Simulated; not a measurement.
Data sheet: MgS (DFT)

MgS:
Space group Fm-3m (No. 225); a = 5.182 Å, b = 5.182 Å, c = 5.182 Å, α = 90.00°, β = 90.00°, γ = 90.00°

```json
[
 {"atom": "Mg", "site": "4a", "symmetry": "m-3m", "x": "0.0000", "y": "0.0000", "z": "0.0000"},
 {"atom": "S", "site": "4b", "symmetry": "m-3m", "x": "0.5000", "y": "0.5000", "z": "0.5000"}
]
```
(The calculation used a cell of 2 atoms; values per cell refer to that cell.)

Space group Fm-3m (No. 225), rock salt; conventional cell a = 5.1818 Å, b = 5.1818 Å, c = 5.1818 Å, α = 90.00°, β = 90.00°, γ = 90.00°.

Method: plane-wave PAW PBEsol. Geometry: relaxed at this level of theory. Other levels are named where they apply.

Cell and energy:

```json
{
  "volume_per_atom": "17.39 Å³",
  "density": "2.69 g/cm³",
  "Formation energy from the elements (no fitted shifts)": "-143 kJ/mol of atoms"
}
```

Electronic structure:

```json
{
 "band_gap": "2.73 eV (indirect)",
 "valence_band_maximum": "at Γ",
 "conduction_band_minimum": "at X (3 equivalent valleys)",
 "smallest_direct_gap_on_the_standard_path": "3.69 eV",
 "electron_effective_mass": "0.29, 0.29, 0.53 mₑ (principal values)",
 "Hole effective mass, band 1 of 3 at the edge": "0.92 along [100], 2.3 along [111] (mₑ)",
 "Hole effective mass, band 2 of 3 at the edge": "0.92 along [100], 0.92 along [110], 2.3 along [111] (mₑ)",
 "Hole effective mass, band 3 of 3 at the edge": "0.25 along [100], 0.20 along [110], 0.19 along [111] (mₑ)",
 "HSE06 gap on the PBEsol cell": "3.83 eV"
}
```

Mechanics:

```json
{
  "Bulk modulus (Birch–Murnaghan fit)": "78.1 GPa",
  "Pressure derivative B′": "4.1",
  "Elastic constants (relaxed ions, GPa)": "C11 = 153, C12 = 40.9, C44 = 54.2",
  "mechanical_stability": "stable (all eigenvalues of C positive)",
  "hill_bulk_and_shear_moduli": "78.1 and 54.8 GPa",
  "Young's modulus": "133 GPa",
  "Poisson's ratio": "0.22",
  "debye_temperature_from_the_elastic_constants": "574 K"
}
```

Dielectric response:

```json
{
 "Electronic dielectric constant ε∞ (DFPT)": "5.53",
 "Static dielectric constant ε0 (ions relaxed, cell fixed)": "14.8",
 "Born charges (a third of the trace)": "Mg +2.31, S -2.31 e"
}
```

Phonons:

```json
{
  "Highest zone-centre frequency (without LO–TO term)": "243 cm⁻¹",
  "zone_centre_stability": "no imaginary mode at Γ",
  "dynamical_stability_on_the_path": "stable (no imaginary branch)",
  "zero_point_energy": "41.7 meV/atom",
  "Vibrational entropy at 300 K": "25.6 J/(K·mol of atoms)"
}
```

Measured values beside these (the calculation is for a static lattice, so differences also hold thermal and zero-point effects unless the basis says static lattice):

```tsv
quantity	measured	PBEsol	basis and source
a (Å)	5.188	5.182	static lattice; 0 K; corrected for zero-point motion; as given in Tamar Goldzak, Xiao Wang, Hong-Zhou Ye et al., The Journal of Chemical Physics (2022), arXiv:2208.04865
B₀ (GPa)	81.0	78.1	static lattice; 0 K; corrected for zero-point motion; as given in Tamar Goldzak, Xiao Wang, Hong-Zhou Ye et al., The Journal of Chemical Physics (2022), arXiv:2208.04865
ω_TO (cm⁻¹)	240	243	temperature not stated; as given in Artem Chmeruk, Maribel Núñez-Valdez, Applied Physics A (2023), arXiv:2212.11645
ΔH_f (eV/atom)	-1.79	-1.49	room temperature; 298 K; as given in Yubo Zhang, Daniil A. Kitchaev, Julia Yang et al., npj Computational Materials (2018), doi:10.1038/s41524-018-0065-z
```

The PBEsol relaxation kept the symmetry of its start. The references are the lowest solids computed at this level, not always the standard phases.

Potentials: the earlier of the program's two PAW sets. The files were generated under PBE; for other functionals the program regenerates the frozen cores, and for LDA and PBEsol the local potential too.
